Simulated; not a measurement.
# Computed properties of Au

Au:
```
CELL_PARAMETERS angstrom
      0.00000     2.04087     2.04087
      2.04087     0.00000     2.04087
      2.04087     2.04087     0.00000
ATOMIC_POSITIONS crystal
  Au 0.00000 0.00000 0.00000
```

Space group Fm-3m (No. 225), fcc (Cu type); conventional cell a = b = c = 4.082 Å, α = β = γ = 90.00°.

Method: the unnamed program at the PBEsol level (PAW). Structure relaxed to zero pressure with the same functional. Other levels are named where they apply.

### Cell and energy

```json
{
 "volume_per_atom": "17.00 Å³",
 "density": "19.24 g/cm³"
}
```

### Electronic structure

```json
{
  "electronic_character": "metallic (no gap)",
  "Density of states at the Fermi level": "0.28 states/eV per atom (mean over ±0.08 eV)"
}
```

### Mechanics

```json
{
  "Bulk modulus (Birch–Murnaghan fit)": "174 GPa",
  "Pressure derivative B′": "5.8",
  "Elastic constants (relaxed ions, GPa)": "C11 = 194, C12 = 167, C44 = 35.8",
  "mechanical_stability": "stable (all eigenvalues of C positive)",
  "hill_bulk_and_shear_moduli": "176 and 24.4 GPa",
  "Young's modulus": "69.8 GPa",
  "Poisson's ratio": "0.43",
  "debye_temperature_from_the_elastic_constants": "148 K"
}
```

Measured values beside these (the calculation is for a static lattice, so differences also hold thermal and zero-point effects unless the basis says static lattice):

| quantity | measured | PBEsol | basis and source |
|---|---|---|---|
| a (Å) | 4.062 | 4.082 | static lattice; 0 K; static lattice: zero-point anharmonic expansion removed; as given in Daniel Mejia-Rodriguez, S. B. Trickey, Physical review. B. (2018), arXiv:1807.09216 |
| B₀ (GPa) | 182 | 174 | static lattice; 0 K; 0 K value with the zero-point phonon effect removed; as given in Daniel Mejia-Rodriguez, S. B. Trickey, Physical review. B. (2018), arXiv:1807.09216 |
| C11 (GPa) | 202 | 194 | 0 K or low temperature; 0 K; extrapolated to 0 K; zero-point effects included; as given in Cristiano Malica, Andrea Dal Corso, Journal of Physics Condensed Matter (2021), arXiv:2109.00459 |
| C12 (GPa) | 170 | 167 | 0 K or low temperature; 0 K; extrapolated to 0 K; zero-point effects included; as given in Cristiano Malica, Andrea Dal Corso, Journal of Physics Condensed Matter (2021), arXiv:2109.00459 |
| C44 (GPa) | 45.4 | 35.8 | 0 K or low temperature; 0 K; extrapolated to 0 K; zero-point effects included; as given in Cristiano Malica, Andrea Dal Corso, Journal of Physics Condensed Matter (2021), arXiv:2109.00459 |

The cell was relaxed with PBEsol under the symmetry of its start. As this level gives no gap, shear constants depend on the k-mesh and smearing (Fermi–Dirac, 0.1 eV here). Scalar-relativistic: spin–orbit coupling is off unless named, which matters more the heavier the elements.

Potentials: the later of the program's two PAW sets.
